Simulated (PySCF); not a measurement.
# BPH6: NMR shifts at several levels of theory

Aim: compute the NMR shifts of BPH6 (`[BH3-][PH3+]`) at several levels, and see how far they spread and what each costs.

Computed with PySCF 2.14.0, with density-fitted response routines of our own, on a single molecule in the gas phase. Atoms count from 0, in the outputs and in this text.

**What was measured.**

O. Kühl, Phosphorus-31 NMR Spectroscopy, Springer 2008, chapter 6 (publisher's sample) reports: ³¹P shift of P1 against 85 % H3PO4 (phase not stated) -113 ppm.

How close the calculation comes is told below.

### Step 1. The starting structure

8 atoms, charge 0, multiplicity 1; geometry from: GFN2-xTB.

Bonds of the start (Å): B0–P1 1.91, B0–H2 1.19, B0–H3 1.19, B0–H4 1.19, P1–H5 1.39, P1–H6 1.39, P1–H7 1.39.

### Step 2. Optimising the geometry at PBE0-D3(BJ)/def2-SVP

Job settings and geometry (Å):

```
{"job": {"xc": "PBE0", "basis": "def2-SVP", "d3": "d3bj", "grid": 1, "kind": "geom"}, "charge": 0, "multiplicity": 1}
B     -1.101985    -0.058313    -0.019203
P      0.801153     0.044138     0.008359
H     -1.461990     0.804459     0.718920
H     -1.399019     0.128706    -1.157630
H     -1.351772    -1.156767     0.367849
H      1.500883    -0.127924     1.192979
H      1.568528    -0.827378    -0.749612
H      1.453259     1.202491    -0.386228
```

The run is started by

```sh
OMP_NUM_THREADS=1 python probes_run.py task.json out
```

This one command runs all jobs of the session in turn.

What it wrote:

```text
step   0  E = -369.47990673  max force = 0.015348
step   1  E = -369.48320040  max force = 0.006387
step   2  E = -369.48327043  max force = 0.001515
step   3  E = -369.48327592  max force = 0.000382
optimisation converged
```

It took 4.1 s on 1 thread, shared host.

The steps of the relaxation:

```tsv
step	energy from step 0 (eV)	largest force component (eV/Å)
0	0.0000	0.7892
1	-0.0896	0.3284
2	-0.0915	0.0779
3	-0.0917	0.0196
```

Close pairs (by a distance rule), those that changed most:

```tsv
bond	before (Å)	after (Å)	change (Å)
P1–H5	1.387	1.417	+0.030
P1–H7	1.387	1.417	+0.030
P1–H6	1.387	1.417	+0.030
B0–H2	1.191	1.220	+0.029
B0–H4	1.191	1.220	+0.029
B0–H3	1.191	1.220	+0.029
B0–P1	1.906	1.921	+0.015
```

The final coordinates are the input of the step that follows.

```tsv
at the end point	value
point group (found at 0.08 Å tolerance)	C3v
rotational constants (GHz, main isotopes)	56.352, 10.671, 10.671
dipole moment (D)	4.31
```

### Step 3. Nuclear shieldings: HF/pcSseg-2

Job settings and geometry (Å):

```
{"job": {"kind": "nmr", "xc": "HF", "basis": "pcSseg-2", "pop": false}, "charge": 0, "multiplicity": 1}
B     -1.144904    -0.061940    -0.018728
P      0.772888     0.043102     0.010354
H     -1.495314     0.826626     0.740972
H     -1.427649     0.131808    -1.190048
H     -1.379942    -1.191396     0.379447
H      1.433918    -0.140639     1.249904
H      1.504503    -0.873179    -0.784887
H      1.381577     1.253370    -0.404360
```

Method: GIAO HF/pcSseg-2 NMR shielding, non-relativistic, gas phase.

What it wrote:

```text
final grid: 55368 points
cycle   1  E = -368.8579561531  dE = -7.800e-02  |g| = 3.157e-01  |ddm| = 1.648e+00
cycle   2  E = -368.8992968469  dE = -4.134e-02  |g| = 9.673e-02  |ddm| = 4.020e-01
cycle   3  E = -368.9030889953  dE = -3.792e-03  |g| = 3.371e-02  |ddm| = 1.157e-01
cycle   4  E = -368.9036350986  dE = -5.461e-04  |g| = 5.996e-03  |ddm| = 5.201e-02
cycle   5  E = -368.9036585660  dE = -2.347e-05  |g| = 1.304e-03  |ddm| = 1.402e-02
cycle   6  E = -368.9036600428  dE = -1.477e-06  |g| = 2.802e-04  |ddm| = 4.317e-03
cycle   7  E = -368.9036601122  dE = -6.938e-08  |g| = 7.526e-05  |ddm| = 1.015e-03
cycle   8  E = -368.9036601156  dE = -3.398e-09  |g| = 2.186e-05  |ddm| = 1.548e-04
cycle   9  E = -368.9036601159  dE = -3.824e-10  |g| = 4.631e-06  |ddm| = 6.151e-05
converged SCF energy = -368.9036601159

GIAO shielding tensors (ppm)
atom      isotropic    diamagn.    paramagn.     s11        s22        s33       span
  0 B      155.881     183.490     -27.609    154.764    156.433    156.447      1.683
  1 P      452.713     962.553    -509.841    415.673    415.708    526.757    111.084
  2 H       30.747      28.683       2.064     27.676     29.354     35.212      7.536
  3 H       30.748      28.684       2.064     27.675     29.355     35.212      7.537
  4 H       30.747      28.683       2.064     27.676     29.353     35.211      7.535
  5 H       27.649      29.050      -1.401     24.290     24.538     34.120      9.831
  6 H       27.649      29.049      -1.400     24.289     24.539     34.119      9.830
  7 H       27.649      29.049      -1.400     24.289     24.539     34.118      9.829
```

Wall time 3.1 s (1 thread, shared host).

The references, computed at this level on geometries of the same kind, shield at (ppm): ¹H TMS 31.68, ³¹P H3PO4 344.0, ¹¹B BF3·OEt2 114.5. Their shielding less the atom's gives the shift. The references are single molecules in the gas phase, so shifts against H2O, NH3, PH3, H3PO4 or CFCl3 are not on the usual liquid scales and can be off by tens of ppm. Atoms listed in one row are averaged.

```tsv
atoms	environment	σ (ppm)	δ (ppm)	measured
H5, H6, H7	hydrogen on a phosphorus bonded to B	27.65	4.03	–
H2, H3, H4	hydrogen on a boron bonded to P	30.75	0.93	–
B0	boron bonded to P, 3 H	155.9	-41.4	–
P1	phosphorus bonded to B, 3 H	452.7	-108.8	-113.0
```

Measured values: O. Kühl, Phosphorus-31 NMR Spectroscopy, Springer 2008, chapter 6 (publisher's sample), against 85 % H3PO4.

### Step 4. Shielding tensors: LDA/pcSseg-2

The job, as its differences from that of step 3:

```diff
@@ -1,2 +1,2 @@
-{"job": {"kind": "nmr", "xc": "HF", "basis": "pcSseg-2", "pop": false}, "charge": 0, "multiplicity": 1}
+{"job": {"kind": "nmr", "xc": "LDA", "basis": "pcSseg-2", "pop": false}, "charge": 0, "multiplicity": 1}
 B     -1.144904    -0.061940    -0.018728
```

Method: GIAO LDA/pcSseg-2 NMR shielding, non-relativistic, gas phase.

What it wrote:

```text
coarse grid: 6432 points
cycle   1  E = -368.1175929573  dE = -1.012e-01  |g| = 4.937e-01  |ddm| = 1.769e+00
cycle   2  E = -367.9693727816  dE =  1.482e-01  |g| = 7.510e-01  |ddm| = 1.645e+00
cycle   3  E = -368.1994729495  dE = -2.301e-01  |g| = 6.289e-02  |ddm| = 1.246e+00
cycle   4  E = -368.2008203691  dE = -1.347e-03  |g| = 2.365e-02  |ddm| = 1.181e-01
cycle   5  E = -368.2009912491  dE = -1.709e-04  |g| = 1.079e-02  |ddm| = 3.415e-02
cycle   6  E = -368.2010165987  dE = -2.535e-05  |g| = 1.187e-03  |ddm| = 8.883e-03
cycle   7  E = -368.2010170240  dE = -4.254e-07  |g| = 1.883e-04  |ddm| = 1.298e-03
final grid: 55368 points
cycle   8  E = -368.2042149203  dE = -2.672e-05  |g| = 1.076e-03  |ddm| = 2.483e-02
cycle   9  E = -368.2042150607  dE = -1.404e-07  |g| = 7.687e-04  |ddm| = 1.841e-03
cycle  10  E = -368.2042152221  dE = -1.614e-07  |g| = 3.138e-04  |ddm| = 9.656e-04
cycle  11  E = -368.2042152433  dE = -2.123e-08  |g| = 3.542e-05  |ddm| = 2.940e-04
cycle  12  E = -368.2042152439  dE = -5.926e-10  |g| = 1.217e-05  |ddm| = 7.966e-05
converged SCF energy = -368.2042152439

GIAO shielding tensors (ppm)
atom      isotropic    diamagn.    paramagn.     s11        s22        s33       span
  0 B      149.241     187.669     -38.428    147.467    150.120    150.135      2.668
  1 P      423.113     967.379    -544.267    385.598    385.636    498.104    112.506
  2 H       29.694      27.709       1.985     26.495     28.444     34.143      7.647
  3 H       29.694      27.709       1.985     26.495     28.444     34.144      7.649
  4 H       29.694      27.709       1.985     26.496     28.444     34.142      7.646
  5 H       26.311      28.311      -2.001     23.023     23.039     32.870      9.847
  6 H       26.310      28.310      -2.000     23.022     23.040     32.869      9.846
  7 H       26.310      28.310      -2.000     23.022     23.041     32.867      9.846
```

It took 8.2 s on 1 thread, shared host.

This run: δ B0 -58.3, P1 -164.0, H5 4.46, H2 1.08 ppm (means over like atoms).

### Step 5. Shielding tensors: PBE/pcSseg-2

The job, as its differences from that of step 4:

```diff
@@ -1,2 +1,2 @@
-{"job": {"kind": "nmr", "xc": "LDA", "basis": "pcSseg-2", "pop": false}, "charge": 0, "multiplicity": 1}
+{"job": {"kind": "nmr", "xc": "PBE", "basis": "pcSseg-2", "pop": false}, "charge": 0, "multiplicity": 1}
 B     -1.144904    -0.061940    -0.018728
```

Method: GIAO PBE/pcSseg-2 NMR shielding, non-relativistic, gas phase.

What it wrote:

```text
coarse grid: 6432 points
cycle   1  E = -369.5063004410  dE = -1.029e-01  |g| = 4.671e-01  |ddm| = 1.745e+00
cycle   2  E = -369.3817226148  dE =  1.246e-01  |g| = 6.980e-01  |ddm| = 1.513e+00
cycle   3  E = -369.5825495868  dE = -2.008e-01  |g| = 5.252e-02  |ddm| = 1.110e+00
cycle   4  E = -369.5835047331  dE = -9.551e-04  |g| = 1.927e-02  |ddm| = 9.788e-02
cycle   5  E = -369.5836247532  dE = -1.200e-04  |g| = 8.573e-03  |ddm| = 2.895e-02
cycle   6  E = -369.5836418195  dE = -1.707e-05  |g| = 9.644e-04  |ddm| = 7.349e-03
cycle   7  E = -369.5836420993  dE = -2.798e-07  |g| = 1.975e-04  |ddm| = 1.108e-03
final grid: 55368 points
cycle   8  E = -369.5944079594  dE = -5.139e-05  |g| = 5.529e-03  |ddm| = 3.210e-02
cycle   9  E = -369.5943999169  dE =  8.043e-06  |g| = 7.402e-03  |ddm| = 1.184e-02
cycle  10  E = -369.5944167384  dE = -1.682e-05  |g| = 5.681e-04  |ddm| = 7.929e-03
cycle  11  E = -369.5944168816  dE = -1.432e-07  |g| = 1.844e-04  |ddm| = 1.187e-03
cycle  12  E = -369.5944168916  dE = -9.956e-09  |g| = 5.166e-05  |ddm| = 2.228e-04
cycle  13  E = -369.5944168924  dE = -8.444e-10  |g| = 9.016e-06  |ddm| = 5.902e-05
converged SCF energy = -369.5944168924

GIAO shielding tensors (ppm)
atom      isotropic    diamagn.    paramagn.     s11        s22        s33       span
  0 B      147.980     187.642     -39.661    146.377    148.774    148.790      2.412
  1 P      427.344     966.845    -539.500    390.167    390.199    501.666    111.498
  2 H       30.089      28.279       1.811     27.063     28.857     34.348      7.285
  3 H       30.089      28.278       1.811     27.063     28.857     34.349      7.286
  4 H       30.089      28.278       1.811     27.064     28.857     34.347      7.283
  5 H       26.809      28.839      -2.030     23.605     23.674     33.149      9.544
  6 H       26.809      28.838      -2.029     23.606     23.674     33.147      9.541
  7 H       26.809      28.838      -2.029     23.607     23.673     33.146      9.539
```

Run time: 9.6 s. Hardware: 1 thread, shared host.

Key values: δ B0 -55.3, P1 -145.5, H5 4.37, H2 1.09 ppm (means over like atoms).

### Step 6. NMR shieldings: BLYP/pcSseg-2

The job, as its differences from that of step 5:

```diff
@@ -1,2 +1,2 @@
-{"job": {"kind": "nmr", "xc": "PBE", "basis": "pcSseg-2", "pop": false}, "charge": 0, "multiplicity": 1}
+{"job": {"kind": "nmr", "xc": "BLYP", "basis": "pcSseg-2", "pop": false}, "charge": 0, "multiplicity": 1}
 B     -1.144904    -0.061940    -0.018728
```

Level: GIAO BLYP/pcSseg-2 NMR shielding, non-relativistic, gas phase.

What it wrote:

```text
coarse grid: 6432 points
cycle   1  E = -369.6932516006  dE = -1.108e-01  |g| = 4.622e-01  |ddm| = 1.734e+00
cycle   2  E = -369.5690275328  dE =  1.242e-01  |g| = 6.965e-01  |ddm| = 1.505e+00
cycle   3  E = -369.7688031064  dE = -1.998e-01  |g| = 4.981e-02  |ddm| = 1.096e+00
cycle   4  E = -369.7696464824  dE = -8.434e-04  |g| = 1.700e-02  |ddm| = 9.273e-02
cycle   5  E = -369.7697421740  dE = -9.569e-05  |g| = 7.093e-03  |ddm| = 2.750e-02
cycle   6  E = -369.7697537322  dE = -1.156e-05  |g| = 9.250e-04  |ddm| = 6.221e-03
cycle   7  E = -369.7697539824  dE = -2.502e-07  |g| = 2.046e-04  |ddm| = 1.057e-03
final grid: 55368 points
cycle   8  E = -369.7799736837  dE = -3.527e-05  |g| = 1.398e-03  |ddm| = 2.778e-02
cycle   9  E = -369.7799740449  dE = -3.612e-07  |g| = 5.800e-04  |ddm| = 1.794e-03
cycle  10  E = -369.7799741371  dE = -9.215e-08  |g| = 2.338e-04  |ddm| = 7.619e-04
cycle  11  E = -369.7799741532  dE = -1.607e-08  |g| = 8.051e-05  |ddm| = 2.799e-04
cycle  12  E = -369.7799741556  dE = -2.400e-09  |g| = 1.816e-05  |ddm| = 1.279e-04
cycle  13  E = -369.7799741557  dE = -1.329e-10  |g| = 4.890e-06  |ddm| = 3.137e-05
converged SCF energy = -369.7799741557

GIAO shielding tensors (ppm)
atom      isotropic    diamagn.    paramagn.     s11        s22        s33       span
  0 B      143.478     185.685     -42.206    142.714    143.853    143.868      1.153
  1 P      405.292     966.342    -561.049    366.068    366.094    483.715    117.647
  2 H       30.265      28.405       1.860     27.428     29.109     34.260      6.832
  3 H       30.266      28.405       1.860     27.427     29.109     34.261      6.834
  4 H       30.265      28.405       1.860     27.428     29.109     34.259      6.830
  5 H       27.060      29.014      -1.955     23.974     24.049     33.156      9.182
  6 H       27.059      29.013      -1.954     23.975     24.049     33.154      9.180
  7 H       27.059      29.013      -1.954     23.976     24.048     33.154      9.178
```

It took 9.8 s on 1 thread, shared host.

In short: δ B0 -52.4, P1 -134.0, H5 4.32, H2 1.11 ppm (means over like atoms).

### Step 7. Nuclear shieldings: BP86/pcSseg-2

The job, as its differences from that of step 6:

```diff
@@ -1,2 +1,2 @@
-{"job": {"kind": "nmr", "xc": "BLYP", "basis": "pcSseg-2", "pop": false}, "charge": 0, "multiplicity": 1}
+{"job": {"kind": "nmr", "xc": "BP86", "basis": "pcSseg-2", "pop": false}, "charge": 0, "multiplicity": 1}
 B     -1.144904    -0.061940    -0.018728
```

Method: GIAO BP86/pcSseg-2 NMR shielding, non-relativistic, gas phase.

What it wrote:

```text
coarse grid: 6432 points
cycle   1  E = -369.7665435093  dE = -1.061e-01  |g| = 4.545e-01  |ddm| = 1.734e+00
cycle   2  E = -369.6565596099  dE =  1.100e-01  |g| = 6.686e-01  |ddm| = 1.437e+00
cycle   3  E = -369.8394284107  dE = -1.829e-01  |g| = 4.943e-02  |ddm| = 1.037e+00
cycle   4  E = -369.8402588085  dE = -8.304e-04  |g| = 1.864e-02  |ddm| = 9.309e-02
cycle   5  E = -369.8403681167  dE = -1.093e-04  |g| = 8.073e-03  |ddm| = 2.689e-02
cycle   6  E = -369.8403831318  dE = -1.502e-05  |g| = 8.927e-04  |ddm| = 6.742e-03
cycle   7  E = -369.8403833693  dE = -2.374e-07  |g| = 1.740e-04  |ddm| = 9.951e-04
final grid: 55368 points
cycle   8  E = -369.8512265583  dE = -4.052e-05  |g| = 3.083e-03  |ddm| = 3.045e-02
cycle   9  E = -369.8512249980  dE =  1.560e-06  |g| = 3.774e-03  |ddm| = 6.185e-03
cycle  10  E = -369.8512292079  dE = -4.210e-06  |g| = 3.946e-04  |ddm| = 4.055e-03
cycle  11  E = -369.8512292734  dE = -6.550e-08  |g| = 1.575e-04  |ddm| = 8.520e-04
cycle  12  E = -369.8512292774  dE = -3.965e-09  |g| = 3.490e-05  |ddm| = 2.380e-04
cycle  13  E = -369.8512292777  dE = -3.120e-10  |g| = 9.775e-06  |ddm| = 3.690e-05
converged SCF energy = -369.8512292777

GIAO shielding tensors (ppm)
atom      isotropic    diamagn.    paramagn.     s11        s22        s33       span
  0 B      147.618     187.260     -39.642    145.985    148.426    148.441      2.456
  1 P      422.444     967.073    -544.629    385.179    385.210    496.944    111.766
  2 H       30.149      28.302       1.846     27.148     28.927     34.372      7.224
  3 H       30.149      28.302       1.846     27.147     28.927     34.373      7.226
  4 H       30.149      28.302       1.846     27.148     28.927     34.371      7.222
  5 H       26.876      28.917      -2.041     23.689     23.769     33.170      9.481
  6 H       26.876      28.916      -2.040     23.690     23.769     33.168      9.479
  7 H       26.875      28.916      -2.040     23.691     23.768     33.167      9.476
```

It took 9.7 s on 1 thread, shared host.

In short: δ B0 -54.3, P1 -142.2, H5 4.36, H2 1.09 ppm (means over like atoms).

### Step 8. NMR shieldings: OPBE/pcSseg-2

The job, as its differences from that of step 7:

```diff
@@ -1,2 +1,2 @@
-{"job": {"kind": "nmr", "xc": "BP86", "basis": "pcSseg-2", "pop": false}, "charge": 0, "multiplicity": 1}
+{"job": {"kind": "nmr", "xc": "OPBE", "basis": "pcSseg-2", "pop": false}, "charge": 0, "multiplicity": 1}
 B     -1.144904    -0.061940    -0.018728
```

Method: GIAO OPBE/pcSseg-2 NMR shielding, non-relativistic, gas phase.

What it wrote:

```text
coarse grid: 6432 points
cycle   1  E = -369.6870997154  dE = -1.088e-01  |g| = 4.408e-01  |ddm| = 1.775e+00
cycle   2  E = -369.5847425109  dE =  1.024e-01  |g| = 6.435e-01  |ddm| = 1.386e+00
cycle   3  E = -369.7587681277  dE = -1.740e-01  |g| = 4.483e-02  |ddm| = 9.815e-01
cycle   4  E = -369.7594248878  dE = -6.568e-04  |g| = 1.971e-02  |ddm| = 8.241e-02
cycle   5  E = -369.7595519389  dE = -1.271e-04  |g| = 7.367e-03  |ddm| = 2.758e-02
cycle   6  E = -369.7595645813  dE = -1.264e-05  |g| = 1.043e-03  |ddm| = 6.558e-03
cycle   7  E = -369.7595649139  dE = -3.326e-07  |g| = 2.255e-04  |ddm| = 1.244e-03
final grid: 55368 points
cycle   8  E = -369.7697720461  dE = -1.409e-04  |g| = 1.455e-02  |ddm| = 5.361e-02
cycle   9  E = -369.7697189368  dE =  5.311e-05  |g| = 1.917e-02  |ddm| = 3.308e-02
cycle  10  E = -369.7698390270  dE = -1.201e-04  |g| = 1.212e-03  |ddm| = 2.042e-02
cycle  11  E = -369.7698396061  dE = -5.790e-07  |g| = 5.139e-04  |ddm| = 2.602e-03
cycle  12  E = -369.7698396941  dE = -8.805e-08  |g| = 9.806e-05  |ddm| = 6.377e-04
cycle  13  E = -369.7698396970  dE = -2.867e-09  |g| = 2.664e-05  |ddm| = 1.186e-04
cycle  14  E = -369.7698396973  dE = -2.652e-10  |g| = 1.433e-06  |ddm| = 2.951e-05
converged SCF energy = -369.7698396973

GIAO shielding tensors (ppm)
atom      isotropic    diamagn.    paramagn.     s11        s22        s33       span
  0 B      151.827     190.075     -38.248    149.794    152.836    152.852      3.059
  1 P      453.783     967.405    -513.622    418.676    418.710    523.964    105.288
  2 H       30.135      28.636       1.499     27.040     28.837     34.527      7.487
  3 H       30.135      28.635       1.500     27.039     28.837     34.527      7.488
  4 H       30.134      28.636       1.499     27.041     28.837     34.526      7.485
  5 H       26.819      28.877      -2.058     23.523     23.659     33.275      9.752
  6 H       26.819      28.875      -2.056     23.524     23.659     33.274      9.750
  7 H       26.819      28.875      -2.056     23.525     23.658     33.273      9.748
```

Wall time 10 s (1 thread, shared host).

In short: δ B0 -54.1, P1 -141.3, H5 4.38, H2 1.06 ppm (means over like atoms).

### Step 9. Nuclear shieldings: KT2/pcSseg-2

The job, as its differences from that of step 8:

```diff
@@ -1,2 +1,2 @@
-{"job": {"kind": "nmr", "xc": "OPBE", "basis": "pcSseg-2", "pop": false}, "charge": 0, "multiplicity": 1}
+{"job": {"kind": "nmr", "xc": "KT2", "basis": "pcSseg-2", "pop": false}, "charge": 0, "multiplicity": 1}
 B     -1.144904    -0.061940    -0.018728
```

With the program's defaults for keys left out, this is: GIAO KT2/pcSseg-2 NMR shielding, non-relativistic, gas phase.

What it wrote:

```text
coarse grid: 6432 points
cycle   1  E = -373.0518948416  dE = -9.860e-02  |g| = 4.120e-01  |ddm| = 1.695e+00
cycle   2  E = -372.9624502161  dE =  8.944e-02  |g| = 6.079e-01  |ddm| = 1.416e+00
cycle   3  E = -373.1181106284  dE = -1.557e-01  |g| = 4.243e-02  |ddm| = 9.955e-01
cycle   4  E = -373.1186081861  dE = -4.976e-04  |g| = 1.838e-02  |ddm| = 7.500e-02
cycle   5  E = -373.1187011305  dE = -9.294e-05  |g| = 5.761e-03  |ddm| = 2.322e-02
cycle   6  E = -373.1187107903  dE = -9.660e-06  |g| = 4.228e-04  |ddm| = 5.260e-03
final grid: 55368 points
cycle   7  E = -373.1408700735  dE = -9.242e-05  |g| = 1.037e-02  |ddm| = 5.678e-02
cycle   8  E = -373.1408646403  dE =  5.433e-06  |g| = 8.148e-03  |ddm| = 1.222e-02
cycle   9  E = -373.1408778268  dE = -1.319e-05  |g| = 2.335e-03  |ddm| = 1.019e-02
cycle  10  E = -373.1408798780  dE = -2.051e-06  |g| = 1.920e-04  |ddm| = 3.110e-03
cycle  11  E = -373.1408798896  dE = -1.160e-08  |g| = 6.430e-05  |ddm| = 2.914e-04
cycle  12  E = -373.1408798909  dE = -1.353e-09  |g| = 1.112e-05  |ddm| = 6.268e-05
cycle  13  E = -373.1408798910  dE = -5.696e-11  |g| = 5.649e-07  |ddm| = 1.808e-05
converged SCF energy = -373.1408798910

GIAO shielding tensors (ppm)
atom      isotropic    diamagn.    paramagn.     s11        s22        s33       span
  0 B      150.686     187.914     -37.228    149.114    151.465    151.480      2.365
  1 P      458.814     969.609    -510.795    424.378    424.409    527.654    103.276
  2 H       30.106      28.147       1.959     27.023     28.834     34.462      7.439
  3 H       30.106      28.147       1.959     27.022     28.834     34.463      7.441
  4 H       30.106      28.147       1.959     27.024     28.834     34.461      7.438
  5 H       26.882      28.988      -2.106     23.663     23.697     33.286      9.624
  6 H       26.882      28.986      -2.105     23.664     23.697     33.285      9.621
  7 H       26.882      28.986      -2.105     23.665     23.696     33.284      9.619
```

Run time: 9.7 s. Hardware: 1 thread, shared host.

This run: δ B0 -52.4, P1 -145.7, H5 4.30, H2 1.07 ppm (means over like atoms).

(Part 1 of 2 ends here.)
